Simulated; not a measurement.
# AlSiH2 (quartet): the correlation ladder, def2-QZVPP

How much of the correlation energy of AlSiH2 (quartet) does each wave-function method recover here?

Program: an electronic-structure code, Gaussian basis. Level of theory: def2-QZVPP, core rule «outside noble gas», up to 10 orbitals frozen. These are calculated values, not measurements.

The runs, in order: UHF; ROHF; CCSD(T) on UHF.

2 further runs of the same task are left out: 2 set aside as unsound or not needed.

### Step 1. What is computed

The geometry is a PBE0/def2-TZVP stationary point (not a proven minimum) of the parent state, kept for this charge and spin.

4 atoms, charge 0, spin multiplicity 4.

Atoms are counted from 1 here; the program's logs count them from 0.

Bond lengths: Si1–Al2 2.453 Å, Al2–H3 1.595 Å, Al2–H4 1.595 Å. Angles: Si1–Al2–H3 120.0°, Si1–Al2–H4 120.0°, H3–Al2–H4 119.9°.

In the tables R marks a restricted open-shell determinant and U an unrestricted one; energies count from the table's Hartree-Fock row.

### Step 2. UHF

The input, in.yaml:

```yaml
crystal:
  periodic: [false, false, false]
  atoms:
    - {symbol: Si, position_ang: [0.000000, 0.000000, 1.274311]}
    - {symbol: Al, position_ang: [0.000000, 0.000000, -1.178752]}
    - {symbol: H, position_ang: [0.000000, -1.380606, -1.976865]}
    - {symbol: H, position_ang: [0.000000, 1.380606, -1.976865]}
basis:
  gaussian: {orbitals: "def2-QZVPP.json"}
magnetization: {spin_polarized: true, initial_magnetization: 3}
hamiltonian: {xc: hf}
output: {orbitals: {seedname: orbitals}}
```

The run is started by

```bash
> dft run in.yaml --threads 1 --pin off --events-out ev --progress --plain --max-ram 2393MiB
```

Log:

```text
Functional definition: HF
  name "HF"
  cite "Fock, Z. Phys. 61, 126 (1930) doi:10.1007/BF01340294"
  parent pbe
  exchange = exact_x
  correlation = 0
989 factors; their error is unknown
mean field evaluation 1: about -14474.0431 eV, gradient 7.7e0 eV
mean field evaluation 2: about -14474.9222 eV, gradient 2.9e0 eV
mean field evaluation 4: about -14475.1239 eV, gradient 6.3e-1 eV
mean field evaluation 8: about -14475.1605 eV, gradient 1.1e-1 eV
mean field evaluation 16: about -14474.1030 eV, gradient 7.7e0 eV
mean field -14475.22129569 eV, -531.9545709593 hartree, gradient 1.8e-5 eV, S^2 3.753867; 0 other end points of the search recorded, 0 dependent functions left out
reference -14475.22129569 eV, -531.9545709593 hartree; 16, 13 occupied and 184, 187 virtual orbitals, 989 factors
Total energy: -14475.22129569 eV, -531.9545709593 hartree
```

Run time: 9.5 s. Hardware: 1 thread of Arm Neoverse V2, shared host; peak memory 0.38 GiB.

From the report: ⟨S²⟩ of the determinant 3.754 (pure quartet: 3.75).

### Step 3. ROHF

Changes to in.yaml since step 2:

```diff
@@ -9,3 +9,3 @@
   gaussian: {orbitals: "def2-QZVPP.json"}
-magnetization: {spin_polarized: true, initial_magnetization: 3}
+magnetization: {spin_polarized: false, initial_magnetization: 3}
 hamiltonian: {xc: hf}
```

Launched as before.

Log:

```text
Functional definition: HF
  name "HF"
  cite "Fock, Z. Phys. 61, 126 (1930) doi:10.1007/BF01340294"
  parent pbe
  exchange = exact_x
  correlation = 0
989 factors; their error is unknown
mean field evaluation 1: about -14473.8506 eV, gradient 9.2e0 eV
mean field evaluation 2: about -14474.9339 eV, gradient 3.8e0 eV
mean field evaluation 4: about -14475.0950 eV, gradient 6.2e-1 eV
mean field evaluation 8: about -14475.1272 eV, gradient 1.0e-1 eV
mean field evaluation 16: about -14475.1877 eV, gradient 3.1e-5 eV
mean field -14475.18772549 eV, -531.9533372771 hartree, gradient 3.1e-5 eV, S^2 3.750000; 0 other end points of the search recorded, 0 dependent functions left out
reference -14475.18772549 eV, -531.9533372771 hartree; 16, 13 occupied and 184, 187 virtual orbitals, 989 factors
Total energy: -14475.18772549 eV, -531.9533372771 hartree
```

Wall time 5.5 s (1 thread of Arm Neoverse V2, shared host); peak memory 0.37 GiB.

### Step 4. CCSD(T) on UHF

Changes to in.yaml since step 3:

```diff
@@ -9,4 +9,3 @@
   gaussian: {orbitals: "def2-QZVPP.json"}
-magnetization: {spin_polarized: false, initial_magnetization: 3}
-hamiltonian: {xc: hf}
-output: {orbitals: {seedname: orbitals}}
+magnetization: {spin_polarized: true, initial_magnetization: 3}
+correlation: {method: ccsd_t, electrons: outside_noble_gas}
```

The run is started by

```bash
> dft run in.yaml --threads 4 --pin off --events-out ev --progress --plain --max-ram 9574MiB
```

Log:

```text
Functional definition: HF
  name "HF"
  cite "Fock, Z. Phys. 61, 126 (1930) doi:10.1007/BF01340294"
  parent pbe
  exchange = exact_x
  correlation = 0
1163 factors; integrals over basis functions are off by at most 7.9e-4 eV
mean field evaluation 1: about -14474.1002 eV, gradient 7.7e0 eV
mean field evaluation 2: about -14474.1028 eV, gradient 7.7e0 eV
mean field evaluation 4: about -14475.1620 eV, gradient 9.6e-1 eV
mean field evaluation 8: about -14475.2158 eV, gradient 2.6e-1 eV
mean field evaluation 16: about -14474.9797 eV, gradient 2.9e0 eV
mean field evaluation 32: about -14472.3042 eV, gradient 8.3e-3 eV
mean field evaluation 64: about -14471.4463 eV, gradient 5.6e-2 eV
mean field -14475.22169479 eV, -531.9545856260 hartree, gradient 1.7e-6 eV, S^2 3.753867; 1 other end points of the search recorded, 0 dependent functions left out
determinant -14475.22169479 eV, -531.9545856260 hartree, with singles and doubles -14480.40694586 eV, -532.1451400879 hartree
determinant -14472.30424061 eV, -531.8473711623 hartree, with singles and doubles -14477.49177244 eV, -532.0380094408 hartree
10 core orbitals not correlated: weight in the atoms' cores, before any rotation towards them, 1.000 or more for the frozen orbitals, at most 0.000 for the correlated occupied ones
reference -14475.22169479 eV, -531.9545856260 hartree; 6, 3 occupied and 184, 187 virtual orbitals, 1163 factors
second order -4.17974260 eV of doubles, -0.00000000 eV of singles
cycle   1  -4.97066976 eV  change   -3.9e-1 eV  update   2.5e-2
cycle   2  -4.98933013 eV  change   -1.9e-2 eV  update   6.1e-3
cycle   3  -4.99247508 eV  change   -3.1e-3 eV  update   2.8e-3
cycle   4  -4.99457452 eV  change   -2.1e-3 eV  update   1.3e-3
cycle   5  -4.99552156 eV  change   -9.5e-4 eV  update   6.7e-4
cycle   6  -4.99571224 eV  change   -1.9e-4 eV  update   2.5e-4
cycle   7  -4.99580179 eV  change   -9.0e-5 eV  update   8.0e-5
cycle   8  -4.99581731 eV  change   -1.6e-5 eV  update   2.7e-5
cycle   9  -4.99581528 eV  change    2.0e-6 eV  update   1.1e-5
perturbative correction -0.21346167 eV, -0.0078445717 hartree
Total energy: -14480.43097174 eV, -532.1460230229 hartree
```

It took 12 s on 4 threads of Arm Neoverse V2, shared host; peak memory 2.4 GiB.

From the report: ⟨S²⟩ of the determinant 3.754 (pure quartet: 3.75); correlation -5.2093 eV; T1 0.027; largest double amplitude 0.05.

### Step 5. The ladder

No level here is safe as a reference; UCCSD(T) serves as a yardstick only. Rows without a time come out of other runs: HF, MP2 and CCSD of CCSD(T), CCSDT of CCSDT(Q).

```
  method  energy from the lowest ROHF (kJ/mol)  from UCCSD(T) (kJ/mol)  time
     ROHF                                  0.0                  +505.9      
     UHF                                 -3.3                  +502.6      
    UMP2                               -406.6                   +99.3      
   UCCSD                               -485.3                   +20.6      
UCCSD(T)                               -505.9                       0  12 s
```

### Step 6. Outcome

| quantity | value |
| --- | --- |
| UCCSD(T) from the ROHF energy | -5.2432 eV |
| UMP2 from UCCSD(T) | +99.3 kJ/mol |
